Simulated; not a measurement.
# BSiHO (quintet): one geometry, many settings

What do other methods and options give for BSiHO (quintet) at this geometry, and how long do they take?

Computed with an electronic-structure code, Gaussian basis. Level: the settings change from run to run.

27 further runs of the same task are left out: 9 that didn't finish, 18 set aside as unsound or not needed.

**1. What is computed**

The geometry is a PBE0/def2-TZVP stationary point (not a proven minimum) of the parent state, kept for this charge and spin.

4 atoms, charge 0, spin multiplicity 5.

Atoms are counted from 1 here; the program's logs count them from 0.

Bond lengths: B1–O2 1.301 Å, B1–H4 1.196 Å, O2–Si3 1.661 Å. Angles: O2–B1–H4 128.4°, B1–O2–Si3 176.8°.

**2. MP2 on ROHF/STO-3G**

File in.yaml:

```yaml
crystal:
  periodic: [false, false, false]
  atoms:
    - {symbol: B, position_ang: [0.000012, -0.289616, 0.856663]}
    - {symbol: O, position_ang: [-0.000018, -0.171632, -0.439229]}
    - {symbol: Si, position_ang: [0.000003, -0.114843, -2.099559]}
    - {symbol: H, position_ang: [0.000004, 0.576091, 1.682126]}
basis:
  gaussian: {orbitals: STO-3G, fitting: {mean_field: def2-universal-jkfit}}
magnetization: {spin_polarized: false, initial_magnetization: 4}
correlation: {method: mp2, electrons: outside_noble_gas}
```

Run with:

```sh
$ dft run in.yaml --threads 1 --pin off --events-out ev --progress --plain --max-ram 2393MiB
```

Log:

```text
Functional definition: HF
  name "HF"
  cite "Fock, Z. Phys. 61, 126 (1930) doi:10.1007/BF01340294"
  parent pbe
  exchange = exact_x
  correlation = 0
298 factors; integrals over basis functions are off by at most 7.5e-3 eV
mean field evaluation 1: about -10452.1603 eV, gradient 1.2e1 eV
mean field evaluation 2: about -10453.9505 eV, gradient 4.1e0 eV
mean field evaluation 4: about -10454.2324 eV, gradient 5.5e-1 eV
mean field evaluation 8: about -10451.1389 eV, gradient 2.3e0 eV
mean field evaluation 16: about -10450.3189 eV, gradient 8.6e0 eV
mean field -10454.23552650 eV, -384.1860694635 hartree, gradient 2.8e-6 eV, S^2 6.000000; 2 other end points of the search recorded, 0 dependent functions left out
mean field evaluation 32: about -10451.2619 eV, gradient 7.3e-2 eV
7 core orbitals not correlated: weight in the atoms' cores, before any rotation towards them, 1.000 or more for the frozen orbitals, at most 0.000 for the correlated occupied ones
reference -10454.23552650 eV, -384.1860694635 hartree; 9, 5 occupied and 4, 8 virtual orbitals, 298 factors
second order -2.17154402 eV of doubles, -0.01181796 eV of singles
Total energy: -10456.41888848 eV, -384.2663065362 hartree
```

Wall time 0.48 s (1 thread of Arm Neoverse N1, shared host).

**3. BCCD on ROHF/STO-3G**

Edit in.yaml of step 2 so:

```diff
@@ -8,4 +8,7 @@
 basis:
-  gaussian: {orbitals: STO-3G, fitting: {mean_field: def2-universal-jkfit}}
+  gaussian: {orbitals: STO-3G}
 magnetization: {spin_polarized: false, initial_magnetization: 4}
-correlation: {method: mp2, electrons: outside_noble_gas}
+hamiltonian: {pseudopotentials: {relativity: none}}
+correlation: {method: bccd, electrons: all}
+accuracy: high
+output: {forces: true}
```

The command is unchanged.

Log, shortened:

```text
Functional definition: HF
  name "HF"
  cite "Fock, Z. Phys. 61, 126 (1930) doi:10.1007/BF01340294"
  parent pbe
[...]
347 factors; integrals over basis functions are off by at most 2.8e-8 eV
[...]
mean field -10454.22434199 eV, -384.1856584405 hartree, gradient 9.1e-9 eV, S^2 6.000000; 5 other end points of the search recorded, 0 dependent functions left out
[...]
determinant -10454.22434199 eV, -384.1856584405 hartree, with singles and doubles -10456.91761487 eV, -384.2846343932 hartree
determinant -10451.81025637 eV, -384.0969424301 hartree, with singles and doubles -10454.17775207 eV, -384.1839462924 hartree
determinant -10451.46701869 eV, -384.0843286782 hartree, with singles and doubles -10454.58158590 eV, -384.1987869121 hartree
determinant -10451.17151317 eV, -384.0734690504 hartree, with singles and doubles -10453.34583438 eV, -384.1533738811 hartree
reference -10454.22434199 eV, -384.1856584405 hartree; 16, 12 occupied and 4, 8 virtual orbitals, 347 factors
second order -2.23019495 eV of doubles, -0.01224404 eV of singles
cycle   1  -2.66770029 eV  change    2.6e-2 eV  update   2.2e-2
[...]
cycle  24  -2.65323429 eV  change  -2.5e-10 eV  update   2.2e-9
[...]
Total energy: -10456.87757629 eV, -384.2831630024 hartree
Atom 0 at     0.000012    -0.289616     0.856663 Å, force     0.000031    -1.248739    -0.089019 eV/Å
Atom 1 at    -0.000018    -0.171632    -0.439229 Å, force    -0.000010     0.671990     1.514588 eV/Å
Atom 2 at     0.000003    -0.114843    -2.099559 Å, force     0.000008     0.003469    -0.937236 eV/Å
Atom 3 at     0.000004     0.576091     1.682126 Å, force    -0.000029     0.573280    -0.488333 eV/Å
Dipole moment:     0.000001     0.039641    -0.936884 e Å
```

Run time: 4.7 s. Hardware: 1 thread of Arm Neoverse N1, shared host.

From the report: correlation -2.6532 eV; largest double amplitude 0.08.

**4. HF/STO-3G**

Edit in.yaml of step 3 so:

```diff
@@ -10,5 +10,5 @@
 magnetization: {spin_polarized: false, initial_magnetization: 4}
-hamiltonian: {pseudopotentials: {relativity: none}}
-correlation: {method: bccd, electrons: all}
+hamiltonian: {xc: hf}
 accuracy: high
-output: {forces: true}
+scf: {lower_state_search: off}
+output: {orbitals: {seedname: orbitals}}
```

Same command.

Log:

```text
Functional definition: HF
  name "HF"
  cite "Fock, Z. Phys. 61, 126 (1930) doi:10.1007/BF01340294"
  parent pbe
  exchange = exact_x
  correlation = 0
these checks for a lower state are left out or cut short: stability, starts, cluster_reference, orbital_swaps, neighbouring_geometries, increment
347 factors; integrals over basis functions are off by at most 2.8e-8 eV
mean field evaluation 1: about -10452.0844 eV, gradient 1.2e1 eV
mean field evaluation 2: about -10452.1590 eV, gradient 1.2e1 eV
mean field evaluation 4: about -10454.1821 eV, gradient 2.9e0 eV
mean field evaluation 8: about -10454.2251 eV, gradient 7.8e-5 eV
mean field -10454.22434199 eV, -384.1856584405 hartree, gradient 9.1e-9 eV, S^2 6.000000; 0 other end points of the search recorded, 0 dependent functions left out
reference -10454.22434199 eV, -384.1856584405 hartree; 16, 12 occupied and 4, 8 virtual orbitals, 347 factors
Total energy: -10454.22434199 eV, -384.1856584405 hartree
Checks for a lower state left out: stability, starts, cluster_reference, orbital_swaps, neighbouring_geometries, increment
```

Wall time 0.18 s (1 thread of Arm Neoverse N1, shared host).

**5. BCCD(T) on ROHF/cc-pVDZ**

Edit in.yaml of step 4 so:

```diff
@@ -8,7 +8,6 @@
 basis:
-  gaussian: {orbitals: STO-3G}
+  gaussian: {orbitals: cc-pVDZ, point_charges: [{charge: 1.00, position_ang: [3.925, 0.138, 0.170]}]}
 magnetization: {spin_polarized: false, initial_magnetization: 4}
-hamiltonian: {xc: hf}
-accuracy: high
-scf: {lower_state_search: off}
-output: {orbitals: {seedname: orbitals}}
+hamiltonian: {pseudopotentials: {relativity: none}}
+correlation: {method: bccd_t, electrons: valence}
+output: {forces: true}
```

Launched as before.

Log, shortened:

```text
Functional definition: HF
  name "HF"
  cite "Fock, Z. Phys. 61, 126 (1930) doi:10.1007/BF01340294"
  parent pbe
[...]
487 factors; integrals over basis functions are off by at most 9.0e-4 eV
[...]
mean field -10583.10025555 eV, -388.9217609084 hartree, gradient 1.3e-6 eV, S^2 6.000000; 2 other end points of the search recorded, 0 dependent functions left out
[...]
determinant -10583.10025555 eV, -388.9217609084 hartree, with singles and doubles -10591.13934099 eV, -389.2171918494 hartree
determinant -10581.04525622 eV, -388.8462410762 hartree, with singles and doubles -10589.38475050 eV, -389.1527118380 hartree
7 core orbitals not correlated: weight in the atoms' cores, before any rotation towards them, 1.000 or more for the frozen orbitals, at most 0.000 for the correlated occupied ones
reference -10583.10025555 eV, -388.9217609084 hartree; 9, 5 occupied and 35, 39 virtual orbitals, 487 factors
second order -7.45448505 eV of doubles, -0.04327623 eV of singles
cycle   1  -8.01174762 eV  change    2.7e-2 eV  update   1.4e-2
[...]
cycle  15  -8.01453183 eV  change    2.4e-7 eV  update   8.5e-7
perturbative correction -0.24587742 eV, -0.0090358285 hartree
[...]
Total energy: -10591.36066479 eV, -389.2253253491 hartree
Atom 0 at     0.000012    -0.289616     0.856663 Å, force     0.219875    -1.285930     1.744393 eV/Å
Atom 1 at    -0.000018    -0.171632    -0.439229 Å, force     0.056959     0.634211    -0.534407 eV/Å
Atom 2 at     0.000003    -0.114843    -2.099559 Å, force    -0.094440    -0.022668    -1.422818 eV/Å
Atom 3 at     0.000004     0.576091     1.682126 Å, force    -0.114247     0.709496     0.172620 eV/Å
Dipole moment:    -0.215048     0.115510    -0.557295 e Å
```

Run time: 17 s. Hardware: 1 thread of Arm Neoverse N1, shared host.

From the report: correlation -8.2604 eV; largest double amplitude 0.04.

**6. CCSD(T)/cc-pVDZ**

File in.yaml:

```yaml
crystal:
  periodic: [false, false, false]
  atoms:
    - {symbol: B, position_ang: [0.000012, -0.289616, 0.856663]}
    - {symbol: O, position_ang: [-0.000018, -0.171632, -0.439229]}
    - {symbol: Si, position_ang: [0.000003, -0.114843, -2.099559]}
    - {symbol: H, position_ang: [0.000004, 0.576091, 1.682126]}
basis:
  gaussian: {orbitals: cc-pVDZ}
magnetization: {spin_polarized: false, initial_magnetization: 4}
hamiltonian: {xc: {name: B3LYP}}
correlation: {method: ccsd_t, electrons: valence}
scf: {lower_state_search: off}
```

Same command.

Log, shortened:

```text
Functional definition: B3LYP
  name "B3LYP"
  cite "Stephens, Devlin, Chabalowski & Frisch, J. Phys. Chem. 98, 11623 (1994) doi:10.1021/j100096a001"
  cite "Becke, Phys. Rev. A 38, 3098 (1988) doi:10.1103/PhysRevA.38.3098"
  cite "Lee, Yang & Parr, Phys. Rev. B 37, 785 (1988) doi:10.1103/PhysRevB.37.785"
  cite "Vosko, Wilk & Nusair, Can. J. Phys. 58, 1200 (1980) doi:10.1139/p80-159"
[...]
487 factors; integrals over basis functions are off by at most 9.0e-4 eV
[...]
mean field -10611.39598746 eV, -389.9616098766 hartree, gradient 3.6e-6 eV, S^2 6.000000; 0 other end points of the search recorded, 0 dependent functions left out
7 core orbitals not correlated: weight in the atoms' cores, before any rotation towards them, 1.000 or more for the frozen orbitals, at most 0.000 for the correlated occupied ones
reference -10582.39189996 eV, -388.8957293207 hartree; 9, 5 occupied and 35, 39 virtual orbitals, 487 factors
second order -8.01742308 eV of doubles, -0.43160916 eV of singles
cycle   1  -8.19595574 eV  change    2.5e-1 eV  update   9.1e-2
[...]
cycle  12  -8.54611819 eV  change    8.1e-6 eV  update   7.3e-6
perturbative correction -0.25942662 eV, -0.0095337524 hartree
Total energy: -10591.19744477 eV, -389.2193271240 hartree
Checks for a lower state left out: stability, starts, cluster_reference, orbital_swaps, neighbouring_geometries, increment
```

Run time: 4.2 s. Hardware: 1 thread of Arm Neoverse N1, shared host.

From the report: correlation -8.8055 eV; T1 0.021; largest double amplitude 0.05. The orbitals are Kohn-Sham ones, so correlation energy and T1 don't compare with those on Hartree-Fock orbitals.

**7. BCCD on ROHF/cc-pVDZ**

Edit in.yaml of step 6 so:

```diff
@@ -10,4 +10,3 @@
 magnetization: {spin_polarized: false, initial_magnetization: 4}
-hamiltonian: {xc: {name: B3LYP}}
-correlation: {method: ccsd_t, electrons: valence}
-scf: {lower_state_search: off}
+correlation: {method: bccd, electrons: outside_noble_gas}
+output: {forces: true}
```

Launched as before.

Log, shortened:

```text
Functional definition: HF
  name "HF"
  cite "Fock, Z. Phys. 61, 126 (1930) doi:10.1007/BF01340294"
  parent pbe
[...]
487 factors; integrals over basis functions are off by at most 9.0e-4 eV
[...]
mean field -10583.01660703 eV, -388.9186868819 hartree, gradient 2.5e-6 eV, S^2 6.000000; 3 other end points of the search recorded, 0 dependent functions left out
determinant -10583.01660703 eV, -388.9186868819 hartree, with singles and doubles -10591.05103003 eV, -389.2139464816 hartree
determinant -10580.70870279 eV, -388.8338729657 hartree, with singles and doubles -10589.04653700 eV, -389.1402827212 hartree
7 core orbitals not correlated: weight in the atoms' cores, before any rotation towards them, 1.000 or more for the frozen orbitals, at most 0.000 for the correlated occupied ones
reference -10583.01660703 eV, -388.9186868819 hartree; 9, 5 occupied and 35, 39 virtual orbitals, 487 factors
second order -7.44923791 eV of doubles, -0.04291253 eV of singles
cycle   1  -8.00707779 eV  change    2.7e-2 eV  update   1.4e-2
[...]
cycle  13  -8.00980611 eV  change   -1.1e-7 eV  update   9.0e-7
[...]
Total energy: -10591.02641314 eV, -389.2130418274 hartree
Atom 0 at     0.000012    -0.289616     0.856663 Å, force     0.000073    -1.221351     1.592546 eV/Å
Atom 1 at    -0.000018    -0.171632    -0.439229 Å, force    -0.000066     0.581814    -0.813733 eV/Å
Atom 2 at     0.000003    -0.114843    -2.099559 Å, force     0.000013    -0.026490    -0.932586 eV/Å
Atom 3 at     0.000004     0.576091     1.682126 Å, force    -0.000020     0.666028     0.153773 eV/Å
Dipole moment:     0.000000     0.118621    -0.491057 e Å
```

Run time: 14 s. Hardware: 1 thread of Arm Neoverse N1, shared host.

From the report: correlation -8.0098 eV; largest double amplitude 0.05.

**8. CCSD/cc-pVDZ**

Edit in.yaml of step 7 so:

```diff
@@ -9,4 +9,4 @@
   gaussian: {orbitals: cc-pVDZ}
-magnetization: {spin_polarized: false, initial_magnetization: 4}
-correlation: {method: bccd, electrons: outside_noble_gas}
-output: {forces: true}
+magnetization: {spin_polarized: true, initial_magnetization: 4}
+hamiltonian: {xc: {name: PBE0}}
+correlation: {method: ccsd, electrons: all}
```

Launched as before.

Log, shortened:

```text
Functional definition: PBE0
  name "PBE0"
  cite "Adamo & Barone, J. Chem. Phys. 110, 6158 (1999) doi:10.1063/1.478522"
  cite "Perdew, Burke & Ernzerhof, Phys. Rev. Lett. 77, 3865 (1996) doi:10.1103/PhysRevLett.77.3865"
  parent pbe
[...]
487 factors; integrals over basis functions are off by at most 9.0e-4 eV
[...]
mean field -10604.57153242 eV, -389.7108157797 hartree, gradient 2.6e-6 eV, S^2 6.003363; 2 other end points of the search recorded, 0 dependent functions left out
reference -10582.59568122 eV, -388.9032181439 hartree; 16, 12 occupied and 35, 39 virtual orbitals, 487 factors
second order -8.22113887 eV of doubles, -0.35607158 eV of singles
cycle   1  -8.35212424 eV  change    2.2e-1 eV  update   9.0e-2
[...]
cycle  11  -8.68891841 eV  change   -2.6e-5 eV  update   1.6e-5
Total energy: -10591.28459963 eV, -389.2225300058 hartree
```

It took 12 s on 1 thread of Arm Neoverse N1, shared host.

From the report: ⟨S²⟩ of the determinant 6.003 (pure quintet: 6.00); correlation -8.6889 eV; T1 0.011; largest double amplitude 0.05. The orbitals are Kohn-Sham ones, so correlation energy and T1 don't compare with those on Hartree-Fock orbitals.

**9. CCSDTQ on ROHF/STO-3G**

Edit in.yaml of step 8 so:

```diff
@@ -8,5 +8,4 @@
 basis:
-  gaussian: {orbitals: cc-pVDZ}
-magnetization: {spin_polarized: true, initial_magnetization: 4}
-hamiltonian: {xc: {name: PBE0}}
-correlation: {method: ccsd, electrons: all}
+  gaussian: {orbitals: STO-3G}
+magnetization: {spin_polarized: false, initial_magnetization: 4}
+correlation: {method: ccsdtq, electrons: outside_noble_gas, diis_vectors: 12}
```

Launched as before.

Log, shortened:

```text
Functional definition: HF
  name "HF"
  cite "Fock, Z. Phys. 61, 126 (1930) doi:10.1007/BF01340294"
  parent pbe
[...]
343 factors; integrals over basis functions are off by at most 4.2e-8 eV
[...]
mean field -10454.22434199 eV, -384.1856584404 hartree, gradient 1.1e-6 eV, S^2 6.000000; 5 other end points of the search recorded, 0 dependent functions left out
[...]
determinant -10454.22434199 eV, -384.1856584404 hartree, with singles and doubles -10456.86023497 eV, -384.2825257205 hartree
determinant -10451.81025637 eV, -384.0969424300 hartree, with singles and doubles -10454.11953635 eV, -384.1818069043 hartree
determinant -10451.46701869 eV, -384.0843286780 hartree, with singles and doubles -10454.52261726 eV, -384.1966198543 hartree
determinant -10451.17151317 eV, -384.0734690504 hartree, with singles and doubles -10453.28393164 eV, -384.1510989976 hartree
7 core orbitals not correlated: weight in the atoms' cores, before any rotation towards them, 1.000 or more for the frozen orbitals, at most 0.000 for the correlated occupied ones
reference -10454.22434199 eV, -384.1856584404 hartree; 9, 5 occupied and 4, 8 virtual orbitals, 343 factors
second order -2.17168738 eV of doubles, -0.01181164 eV of singles
cycle   1  -2.33010980 eV  change   -1.5e-1 eV  update   1.0e-1
[...]
cycle  21  -2.79482239 eV  change    9.5e-7 eV  update   1.4e-6
Total energy: -10457.01916439 eV, -384.2883662690 hartree
```

Wall time 40 s (1 thread of Arm Neoverse N1, shared host).

From the report: correlation -2.7948 eV; T1 0.025; largest double amplitude 0.08.

**10. MP2 on ROHF/cc-pVDZ**

Edit in.yaml of step 9 so:

```diff
@@ -8,4 +8,5 @@
 basis:
-  gaussian: {orbitals: STO-3G}
+  gaussian: {orbitals: cc-pVDZ}
 magnetization: {spin_polarized: false, initial_magnetization: 4}
-correlation: {method: ccsdtq, electrons: outside_noble_gas, diis_vectors: 12}
+correlation: {method: mp2, electrons: all}
+accuracy: high
```

Launched as before.

Log:

```text
Functional definition: HF
  name "HF"
  cite "Fock, Z. Phys. 61, 126 (1930) doi:10.1007/BF01340294"
  parent pbe
  exchange = exact_x
  correlation = 0
1036 factors; integrals over basis functions are off by at most 3.7e-9 eV
mean field evaluation 1: about -10579.8152 eV, gradient 2.5e1 eV
mean field evaluation 2: about -10579.8815 eV, gradient 2.5e1 eV
mean field evaluation 4: about -10582.9002 eV, gradient 4.7e0 eV
mean field evaluation 8: about -10583.0163 eV, gradient 2.3e-1 eV
mean field evaluation 16: about -10583.0167 eV, gradient 1.6e-8 eV
mean field evaluation 32: about -10578.5503 eV, gradient 1.7e-1 eV
mean field -10583.01674071 eV, -388.9186917946 hartree, gradient 2.4e-8 eV, S^2 6.000000; 2 other end points of the search recorded, 0 dependent functions left out
mean field evaluation 64: about -10580.8689 eV, gradient 6.9e-1 eV
reference -10583.01674071 eV, -388.9186917946 hartree; 16, 12 occupied and 35, 39 virtual orbitals, 1036 factors
second order -7.72628608 eV of doubles, -0.04347868 eV of singles
Total energy: -10590.78650547 eV, -389.2042253830 hartree
```

Run time: 2.9 s. Hardware: 1 thread of Arm Neoverse N1, shared host.

**11. All runs side by side**

Where basis and cores are those of an earlier UCCSDT(Q)/cc-pVDZ run (-10591.3112 eV), and the state is the same kind, the miss against it is given.

| level | correlated | functions | energy (eV) | from UCCSDT(Q) (meV) | time |
| --- | --- | --- | --- | --- | --- |
| MP2 on ROHF/STO-3G | outside noble gas | 20 | -10456.4189 |  | 0.48 s |
| BCCD on ROHF/STO-3G | all | 20 | -10456.8776 |  | 4.7 s |
| HF/STO-3G |  | 20 | -10454.2243 |  | 0.18 s |
| BCCD(T) on ROHF/cc-pVDZ (beside a point charge) | valence | 51 | -10591.3607 |  | 17 s |
| CCSD(T)/cc-pVDZ (on B3LYP orbitals) | valence | 51 | -10591.1974 | 113.7 | 4.2 s |
| BCCD on ROHF/cc-pVDZ | outside noble gas | 51 | -10591.0264 | 284.7 | 14 s |
| CCSD/cc-pVDZ (on PBE0 orbitals) | all | 51 | -10591.2846 |  | 12 s |
| CCSDTQ on ROHF/STO-3G | outside noble gas | 20 | -10457.0192 |  | 40 s |
| MP2 on ROHF/cc-pVDZ | all | 51 | -10590.7865 |  | 2.9 s |

**12. Summary of results**

```
quantity                        value
    runs                            9
quickest            HF/STO-3G, 0.18 s
 slowest  CCSDTQ on ROHF/STO-3G, 40 s
```

What this shows: Total energies in different bases, with other cores or another treatment of relativity can't be set against each other. CCSDTQ on ROHF/STO-3G took 222 times as long as HF/STO-3G; the jobs differ in more than the method. Among the correlated runs with a miss given, it spans +114 to +285 meV. Cores frozen from Kohn-Sham orbitals shift the total energy.
